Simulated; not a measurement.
# BeH₂+ (doublet): correlated methods under varied settings at distance Be1–H2 = 1.411 Å

What do other methods and options give for BeH₂+ (doublet) at this geometry, and how long do they take?

Program: an electronic-structure code, Gaussian basis. Level of theory: the settings change from run to run. These are calculated values, not measurements.

42 further runs of the same task are left out: 39 that didn't finish, 3 set aside as unsound or not needed. Runs told in other sessions of the task aren't counted.

## Step 1: What is computed

The geometry derives from a PBE0/def2-TZVP stationary point (not a proven minimum). One bond is set to the value named and the two fragments are kept rigid.

3 atoms, charge 1, spin multiplicity 2.

Atoms are counted from 1 here; the program's logs count them from 0.

Bond lengths: Be1–H2 1.411 Å, Be1–H3 1.411 Å. Angles: H2–Be1–H3 81.3°.

As a file:

```xyz
3
charge 1, multiplicity 2
Be    0.0000   -0.1957    0.0000
H     0.0000    0.8750   -0.9195
H     0.0000    0.8750    0.9194
```

## Step 2: BCCD(T) on ROHF/6-31G

The input, in.yaml:

```yaml
crystal:
  periodic: [false, false, false]
  atoms:
    - {symbol: Be, position_ang: [0.000000, -0.195718, 0.000002]}
    - {symbol: H, position_ang: [0.000000, 0.874967, -0.919464]}
    - {symbol: H, position_ang: [0.000000, 0.874985, 0.919447]}
basis:
  gaussian: {orbitals: 6-31G}
total_charge: 1
magnetization: {spin_polarized: false, initial_magnetization: 1}
correlation: {method: bccd_t, electrons: valence}
scf: {lower_state_search: off}
```

On the command line:

```console
dft run in.yaml --threads 1 --pin off --events-out ev --progress --plain --max-ram 2393MiB
```

The log of the run:

```text
Functional definition: HF
  name "HF"
  cite "Fock, Z. Phys. 61, 126 (1930) doi:10.1007/BF01340294"
  parent pbe
  exchange = exact_x
  correlation = 0
these checks for a lower state are left out or cut short: stability, starts, cluster_reference, orbital_swaps, neighbouring_geometries, increment
189 factors; integrals over basis functions are off by at most 2.2e-4 eV
mean field evaluation 1: about -417.3813 eV, gradient 5.4e0 eV
mean field evaluation 2: about -417.3801 eV, gradient 5.4e0 eV
mean field evaluation 4: about -417.6742 eV, gradient 4.4e-1 eV
mean field evaluation 8: about -417.6767 eV, gradient 3.8e-5 eV
mean field -417.67672111 eV, -15.3493363895 hartree, gradient 2.1e-6 eV, S^2 0.750000; 0 other end points of the search recorded, 0 dependent functions left out
reference -417.67672111 eV, -15.3493363895 hartree; 3, 2 occupied and 10, 11 virtual orbitals, 189 factors
second order -0.58300216 eV of doubles, -0.07112697 eV of singles
cycle   1  -0.84389576 eV  change   -1.9e-1 eV  update   4.1e-2
cycle   2  -0.93662133 eV  change   -9.3e-2 eV  update   1.9e-2
cycle   3  -0.93987123 eV  change   -3.2e-3 eV  update   5.5e-3
cycle   4  -0.94236335 eV  change   -2.5e-3 eV  update   2.3e-3
cycle   5  -0.94188151 eV  change    4.8e-4 eV  update   1.0e-3
cycle   6  -0.94243053 eV  change   -5.5e-4 eV  update   3.9e-4
cycle   7  -0.94244601 eV  change   -1.5e-5 eV  update   1.2e-4
cycle   8  -0.94245213 eV  change   -6.1e-6 eV  update   4.1e-5
cycle   9  -0.94248386 eV  change   -3.2e-5 eV  update   1.4e-5
cycle  10  -0.94248377 eV  change    8.9e-8 eV  update   4.2e-6
perturbative correction -0.00714327 eV, -0.0002625105 hartree
Total energy: -418.62634816 eV, -15.3842345399 hartree
Checks for a lower state left out: stability, starts, cluster_reference, orbital_swaps, neighbouring_geometries, increment
```

It took 0.24 s on 1 thread of Arm Neoverse V1, shared host.

From the report: correlation -0.9496 eV; largest double amplitude 0.05.

## Step 3: BCCD on ROHF/STO-3G

in.yaml, as its differences from that of step 2:

```diff
@@ -7,6 +7,6 @@
 basis:
-  gaussian: {orbitals: 6-31G}
+  gaussian: {orbitals: STO-3G}
 total_charge: 1
 magnetization: {spin_polarized: false, initial_magnetization: 1}
-correlation: {method: bccd_t, electrons: valence}
-scf: {lower_state_search: off}
+correlation: {method: bccd, electrons: valence}
+output: {forces: true}
```

Launched as before.

The log of the run, shortened:

```text
Functional definition: HF
  name "HF"
  cite "Fock, Z. Phys. 61, 126 (1930) doi:10.1007/BF01340294"
  parent pbe
[...]
79 factors; integrals over basis functions are off by at most 2.1e-3 eV
[...]
mean field -412.54486500 eV, -15.1607441557 hartree, gradient 1.6e-6 eV, S^2 0.750000; 0 other end points of the search recorded, 0 dependent functions left out
reference -412.54486500 eV, -15.1607441557 hartree; 3, 2 occupied and 4, 5 virtual orbitals, 79 factors
second order -0.47047475 eV of doubles, -0.06331658 eV of singles
cycle   1  -0.72448742 eV  change   -1.9e-1 eV  update   4.1e-2
[...]
cycle  11  -0.82996963 eV  change   -1.8e-7 eV  update   6.5e-7
[...]
Total energy: -413.37483463 eV, -15.1912449771 hartree
Atom 0 at     0.000000    -0.195718     0.000002 Å, force    -0.000000    -0.083009     0.000001 eV/Å
Atom 1 at     0.000000     0.874967    -0.919464 Å, force     0.000000     0.041499    -0.482036 eV/Å
Atom 2 at     0.000000     0.874985     0.919447 Å, force    -0.000000     0.041509     0.482035 eV/Å
Dipole moment:     0.000000    -0.558241     0.000005 e Å
```

Wall time 0.21 s (1 thread of Arm Neoverse V1, shared host).

From the report: correlation -0.8300 eV; largest double amplitude 0.07.

## Step 4: CCSDT on UHF/def2-TZVP

The input, in.yaml:

```yaml
crystal:
  periodic: [false, false, false]
  atoms:
    - {symbol: Be, position_ang: [0.000000, -0.195718, 0.000002]}
    - {symbol: H, position_ang: [0.000000, 0.874967, -0.919464]}
    - {symbol: H, position_ang: [0.000000, 0.874985, 0.919447]}
basis:
  gaussian: {orbitals: def2-TZVP}
total_charge: 1
magnetization: {spin_polarized: true, initial_magnetization: 1}
correlation: {method: ccsdt, electrons: outside_noble_gas}
scf: {lower_state_search: off}
output: {forces: true}
```

The command is unchanged.

The log of the run, shortened:

```text
Functional definition: HF
  name "HF"
  cite "Fock, Z. Phys. 61, 126 (1930) doi:10.1007/BF01340294"
  parent pbe
[...]
487 factors; integrals over basis functions are off by at most 2.4e-7 eV
[...]
mean field -418.17173990 eV, -15.3675279944 hartree, gradient 1.2e-6 eV, S^2 0.775505; 0 other end points of the search recorded, 0 dependent functions left out
1 core orbitals not correlated: weight in the atoms' cores, before any rotation towards them, 1.000 or more for the frozen orbitals, at most 0.000 for the correlated occupied ones
reference -418.17173990 eV, -15.3675279944 hartree; 2, 1 occupied and 28, 29 virtual orbitals, 487 factors
second order -0.84092121 eV of doubles, -0.00000000 eV of singles
cycle   1  -1.04998809 eV  change   -2.1e-1 eV  update   4.3e-2
[...]
cycle  13  -1.20074962 eV  change   -9.9e-8 eV  update   1.2e-7
[...]
Total energy: -419.37248952 eV, -15.4116547289 hartree
Atom 0 at     0.000000    -0.195718     0.000002 Å, force    -0.000000    -0.009809     0.000000 eV/Å
Atom 1 at     0.000000     0.874967    -0.919464 Å, force     0.000000     0.004904    -0.088841 eV/Å
Atom 2 at     0.000000     0.874985     0.919447 Å, force     0.000000     0.004905     0.088841 eV/Å
Dipole moment:     0.000000    -0.572706     0.000006 e Å
Checks for a lower state left out: starts, cluster_reference, orbital_swaps, neighbouring_geometries, increment
```

It took 3.3 s on 1 thread of Arm Neoverse V1, shared host.

From the report: ⟨S²⟩ of the determinant 0.776 (pure doublet: 0.75); correlation -1.2007 eV; T1 0.018; largest double amplitude 0.05.

## Step 5: CASCI(3,4)/6-31G

The input, in.yaml:

```yaml
crystal:
  periodic: [false, false, false]
  atoms:
    - {symbol: Be, position_ang: [0.000000, -0.195718, 0.000002]}
    - {symbol: H, position_ang: [0.000000, 0.874967, -0.919464]}
    - {symbol: H, position_ang: [0.000000, 0.874985, 0.919447]}
basis:
  gaussian: {orbitals: 6-31G}
total_charge: 1
magnetization: {spin_polarized: false, initial_magnetization: 1}
correlation: {active_space: {window: {electrons: 3, orbitals: 4}, fixed_orbitals: true}}
accuracy: high
```

The command is unchanged.

The log of the run:

```text
Functional definition: HF
  name "HF"
  cite "Fock, Z. Phys. 61, 126 (1930) doi:10.1007/BF01340294"
  parent pbe
  exchange = exact_x
  correlation = 0
297 factors; integrals over basis functions are off by at most 2.8e-9 eV
mean field evaluation 1: about -417.3813 eV, gradient 5.4e0 eV
mean field evaluation 2: about -417.3801 eV, gradient 5.4e0 eV
mean field evaluation 4: about -417.6742 eV, gradient 4.4e-1 eV
mean field evaluation 8: about -417.6768 eV, gradient 3.8e-5 eV
mean field -417.67675144 eV, -15.3493375041 hartree, gradient 8.4e-8 eV, S^2 0.750000; 0 other end points of the search recorded, 0 dependent functions left out
reference -417.67675144 eV, -15.3493375041 hartree; 3, 2 occupied and 10, 11 virtual orbitals, 297 factors
state -417.74465361 eV, -15.3518328627 hartree
Total energy: -417.74465361 eV, -15.3518328627 hartree
```

Wall time 0.09 s (1 thread of Arm Neoverse V1, shared host).

From the report: 6 determinants; active occupations 1.99, 1.00, 0.00, 0.00.

## Step 6: BCCD(T)/def2-SVPD

The input, in.yaml:

```yaml
crystal:
  periodic: [false, false, false]
  atoms:
    - {symbol: Be, position_ang: [0.000000, -0.195718, 0.000002]}
    - {symbol: H, position_ang: [0.000000, 0.874967, -0.919464]}
    - {symbol: H, position_ang: [0.000000, 0.874985, 0.919447]}
basis:
  gaussian: {orbitals: def2-SVPD}
total_charge: 1
magnetization: {spin_polarized: true, initial_magnetization: 1}
hamiltonian: {xc: {name: PBE0}}
correlation: {method: bccd_t, electrons: all}
scf: {omitted_lower_state_checks: [cluster_reference]}
output: {forces: true}
```

The command is unchanged.

The log of the run, shortened:

```text
Functional definition: PBE0
  name "PBE0"
  cite "Adamo & Barone, J. Chem. Phys. 110, 6158 (1999) doi:10.1063/1.478522"
  cite "Perdew, Burke & Ernzerhof, Phys. Rev. Lett. 77, 3865 (1996) doi:10.1103/PhysRevLett.77.3865"
  parent pbe
[...]
312 factors; integrals over basis functions are off by at most 1.1e-3 eV
[...]
mean field -420.04943474 eV, -15.4365320068 hartree, gradient 1.5e-6 eV, S^2 0.755364; 0 other end points of the search recorded, 0 dependent functions left out
reference -417.62173632 eV, -15.3473157355 hartree; 3, 2 occupied and 25, 26 virtual orbitals, 312 factors
second order -0.87228346 eV of doubles, -0.05008318 eV of singles
cycle   1  -1.12512732 eV  change   -2.0e-1 eV  update   3.9e-2
[...]
cycle  11  -1.23252402 eV  change   -6.1e-7 eV  update   9.8e-7
perturbative correction -0.01131885 eV, -0.0004159600 hartree
[...]
Total energy: -418.86557919 eV, -15.3930261179 hartree
Atom 0 at     0.000000    -0.195718     0.000002 Å, force     0.000000     0.024573    -0.000000 eV/Å
Atom 1 at     0.000000     0.874967    -0.919464 Å, force    -0.000000    -0.012286     0.026736 eV/Å
Atom 2 at     0.000000     0.874985     0.919447 Å, force    -0.000000    -0.012287    -0.026736 eV/Å
Dipole moment:    -0.000000    -0.597103     0.000006 e Å
Checks for a lower state left out: cluster_reference
```

It took 1.4 s on 1 thread of Arm Neoverse V1, shared host.

From the report: ⟨S²⟩ of the determinant 0.755 (pure doublet: 0.75); correlation -1.2438 eV; largest double amplitude 0.06.

## Step 7: CASCI(3,4)/def2-mTZVP

The input, in.yaml:

```yaml
crystal:
  periodic: [false, false, false]
  atoms:
    - {symbol: Be, position_ang: [0.000000, -0.195718, 0.000002]}
    - {symbol: H, position_ang: [0.000000, 0.874967, -0.919464]}
    - {symbol: H, position_ang: [0.000000, 0.874985, 0.919447]}
basis:
  gaussian: {orbitals: def2-mTZVP}
total_charge: 1
magnetization: {spin_polarized: false, initial_magnetization: 1}
correlation: {active_space: {window: {electrons: 3, orbitals: 4}, fixed_orbitals: true}}
```

Launched as before.

The log of the run:

```text
Functional definition: HF
  name "HF"
  cite "Fock, Z. Phys. 61, 126 (1930) doi:10.1007/BF01340294"
  parent pbe
  exchange = exact_x
  correlation = 0
220 factors; integrals over basis functions are off by at most 2.2e-4 eV
mean field evaluation 1: about -417.4232 eV, gradient 5.5e0 eV
mean field evaluation 2: about -417.4243 eV, gradient 5.5e0 eV
mean field evaluation 4: about -417.7375 eV, gradient 4.2e-1 eV
mean field evaluation 8: about -417.7400 eV, gradient 1.3e-4 eV
mean field -417.73995382 eV, -15.3516601484 hartree, gradient 8.7e-7 eV, S^2 0.750000; 0 other end points of the search recorded, 0 dependent functions left out
reference -417.73995382 eV, -15.3516601484 hartree; 3, 2 occupied and 14, 15 virtual orbitals, 220 factors
state -417.80536734 eV, -15.3540640513 hartree
Total energy: -417.80536734 eV, -15.3540640513 hartree
```

Wall time 0.09 s (1 thread of Arm Neoverse V1, shared host).

From the report: 6 determinants; active occupations 1.99, 1.00, 0.00, 0.00.

## Step 8: BCCD on UHF/def2-TZVP

The input, in.yaml:

```yaml
crystal:
  periodic: [false, false, false]
  atoms:
    - {symbol: Be, position_ang: [0.000000, -0.195718, 0.000002]}
    - {symbol: H, position_ang: [0.000000, 0.874967, -0.919464]}
    - {symbol: H, position_ang: [0.000000, 0.874985, 0.919447]}
basis:
  gaussian: {orbitals: def2-TZVP, fitting: {mean_field: def2-universal-jkfit}, point_charges: [{charge: -0.50, position_ang: [3.240, 0.115, -0.558]}]}
total_charge: 1
magnetization: {spin_polarized: true, initial_magnetization: 1}
correlation: {method: bccd, electrons: valence}
output: {forces: true}
```

The command is unchanged.

The log of the run, shortened:

```text
Functional definition: HF
  name "HF"
  cite "Fock, Z. Phys. 61, 126 (1930) doi:10.1007/BF01340294"
  parent pbe
[...]
87 factors; integrals over basis functions are off by at most 3.3e0 eV
[...]
mean field -420.33851949 eV, -15.4471556755 hartree, gradient 2.8e-6 eV, S^2 0.775681; 0 other end points of the search recorded, 0 dependent functions left out
reference -420.33851949 eV, -15.4471556755 hartree; 3, 2 occupied and 28, 29 virtual orbitals, 87 factors
second order -1.55441257 eV of doubles, -0.00000000 eV of singles
cycle   1  -1.85721731 eV  change   -3.0e-1 eV  update   4.2e-2
[...]
cycle  13  -1.99817780 eV  change   -5.1e-7 eV  update   9.4e-7
[...]
Total energy: -422.33669729 eV, -15.5205873554 hartree
Atom 0 at     0.000000    -0.195718     0.000002 Å, force     0.823201     0.165652    -0.034608 eV/Å
Atom 1 at     0.000000     0.874967    -0.919464 Å, force    -0.085607     0.039124    -0.091479 eV/Å
Atom 2 at     0.000000     0.874985     0.919447 Å, force    -0.090043    -0.084629     0.015822 eV/Å
Dipole moment:     0.067769    -0.582421    -0.031448 e Å
```

Run time: 0.63 s. Hardware: 1 thread of Arm Neoverse V1, shared host.

From the report: ⟨S²⟩ of the determinant 0.776 (pure doublet: 0.75); correlation -1.9982 eV; largest double amplitude 0.05.

## Step 9: MRCISD+Q(relaxed)(3,9)/6-31G*

The input, in.yaml:

```yaml
crystal:
  periodic: [false, false, false]
  atoms:
    - {symbol: Be, position_ang: [0.000000, -0.195718, 0.000002]}
    - {symbol: H, position_ang: [0.000000, 0.874967, -0.919464]}
    - {symbol: H, position_ang: [0.000000, 0.874985, 0.919447]}
basis:
  gaussian: {orbitals: "6-31G*"}
total_charge: 1
magnetization: {spin_polarized: false, initial_magnetization: 1}
correlation: {method: fic_mrcisd_q_relaxed, electrons: valence, active_space: {window: {electrons: 3, orbitals: 9}, states: [{multiplicity: 2, weights: [1, 0.5, 1]}, {multiplicity: 4, weights: [1]}]}}
```

The command is unchanged.

The log of the run, shortened:

```text
Functional definition: HF
  name "HF"
  cite "Fock, Z. Phys. 61, 126 (1930) doi:10.1007/BF01340294"
  parent pbe
[...]
336 factors; integrals over basis functions are off by at most 5.5e-8 eV
[...]
mean field -417.89006192 eV, -15.3571765194 hartree, gradient 8.1e-7 eV, S^2 0.750000; 0 other end points of the search recorded, 0 dependent functions left out
reference -417.89006192 eV, -15.3571765194 hartree; 3, 2 occupied and 16, 17 virtual orbitals, 336 factors
state -418.96653099 eV, -15.3967360282 hartree
state -415.63913791 eV, -15.2744565877 hartree
state -414.79094064 eV, -15.2432859131 hartree
contracted CI cycle   1: correlation 0.00000000 eV, 0.0000000000 hartree, residual 5.87e0 eV
contracted CI cycle   2: correlation -0.16739541 eV, -0.0061516680 hartree, residual 5.46e-1 eV
contracted CI cycle   3: correlation -0.17059462 eV, -0.0062692368 hartree, residual 2.36e-1 eV
[...]
state -414.79094064 eV, -15.2432859131 hartree; corrected -414.98146987 eV, -15.2502877333 hartree
state -413.83775672 eV, -15.2082570502 hartree
contracted CI cycle   1: correlation 0.00000000 eV, 0.0000000000 hartree, residual 5.78e0 eV
contracted CI cycle   2: correlation -0.16115390 eV, -0.0059222966 hartree, residual 5.50e-1 eV
contracted CI cycle   3: correlation -0.16422203 eV, -0.0060350482 hartree, residual 1.19e-1 eV
contracted CI cycle   4: correlation -0.16441627 eV, -0.0060421864 hartree, residual 4.83e-2 eV
contracted CI cycle   5: correlation -0.16445368 eV, -0.0060435612 hartree, residual 1.39e-2 eV
contracted CI cycle   6: correlation -0.16445662 eV, -0.0060436693 hartree, residual 4.61e-3 eV
contracted CI cycle   7: correlation -0.16445710 eV, -0.0060436870 hartree, residual 2.19e-3 eV
contracted CI cycle   8: correlation -0.16445716 eV, -0.0060436893 hartree, residual 5.28e-4 eV
state -413.83775672 eV, -15.2082570502 hartree; corrected -414.00254621 eV, -15.2143129523 hartree
Total energy: -416.01005940 eV, -15.2880877011 hartree
```

Wall time 6.5 s (1 thread of Arm Neoverse V1, shared host); peak memory 0.3 GiB.

From the report: 117 determinants; active occupations (of the averaged states) 1.39, 1.10, 0.46, 0.03, 0.01, 0.00, 0.00, 0.00, 0.00.

## Step 10: CISDT/aug-cc-pVDZ

The input, in.yaml:

```yaml
crystal:
  periodic: [false, false, false]
  atoms:
    - {symbol: Be, position_ang: [0.000000, -0.195718, 0.000002]}
    - {symbol: H, position_ang: [0.000000, 0.874967, -0.919464]}
    - {symbol: H, position_ang: [0.000000, 0.874985, 0.919447]}
basis:
  gaussian: {orbitals: aug-cc-pVDZ}
total_charge: 1
magnetization: {spin_polarized: false, initial_magnetization: 1}
correlation: {active_space: {ras: {orbitals: [1, 1, 38], electrons: 3, max_holes: 3, max_particles: 3}, fixed_orbitals: true}}
output: {forces: true}
```

Launched as before.

The log of the run, shortened:

```text
Functional definition: HF
  name "HF"
  cite "Fock, Z. Phys. 61, 126 (1930) doi:10.1007/BF01340294"
  parent pbe
[...]
376 factors; integrals over basis functions are off by at most 9.6e-4 eV
[...]
mean field -417.95480773 eV, -15.3595558841 hartree, gradient 8.7e-7 eV, S^2 0.750000; 2 other end points of the search recorded, 0 dependent functions left out
reference -417.95480773 eV, -15.3595558841 hartree; 3, 2 occupied and 38, 39 virtual orbitals, 376 factors
state -419.39334449 eV, -15.4124211351 hartree
[...]
Total energy: -419.39334449 eV, -15.4124211351 hartree
Atom 0 at     0.000000    -0.195718     0.000002 Å, force    -0.000000    -0.079771     0.000001 eV/Å
Atom 1 at     0.000000     0.874967    -0.919464 Å, force    -0.000000     0.039884    -0.099370 eV/Å
Atom 2 at     0.000000     0.874985     0.919447 Å, force     0.000000     0.039886     0.099369 eV/Å
Dipole moment:    -0.000000    -0.578097     0.000006 e Å
```

Run time: 1.4 s. Hardware: 1 thread of Arm Neoverse V1, shared host.

From the report: 8,424 determinants.

## Step 11: The runs in one table

```
                                                 level         correlated  functions  energy (eV)    time
                                 BCCD(T) on ROHF/6-31G            valence         13    -418.6263  0.24 s
                                   BCCD on ROHF/STO-3G            valence          7    -413.3748  0.21 s
                                CCSDT on UHF/def2-TZVP  outside noble gas         31    -419.3725   3.3 s
                                      CASCI(3,4)/6-31G                            13    -417.7447  0.09 s
                  BCCD(T)/def2-SVPD (on PBE0 orbitals)                all         28    -418.8656   1.4 s
                                 CASCI(3,4)/def2-mTZVP                            17    -417.8054  0.09 s
         BCCD on UHF/def2-TZVP (beside a point charge)            valence         31    -422.3367  0.63 s
MRCISD+Q(relaxed)(3,9)/6-31G* (mean of several states)            valence         19    -416.0101   6.5 s
                                     CISDT/aug-cc-pVDZ  outside noble gas         41    -419.3933   1.4 s
```

## Step 12: Results

| quantity | value |
| --- | --- |
| runs | 9 |
| quickest | CASCI(3,4)/6-31G, 0.09 s |
| slowest | MRCISD+Q(relaxed)(3,9)/6-31G* (mean of several states), 6.5 s |

What this shows: Total energies in different bases, with other cores or another treatment of relativity can't be set against each other. MRCISD+Q(relaxed)(3,9)/6-31G* (mean of several states) took 72 times as long as CASCI(3,4)/6-31G; the jobs differ in more than the method.
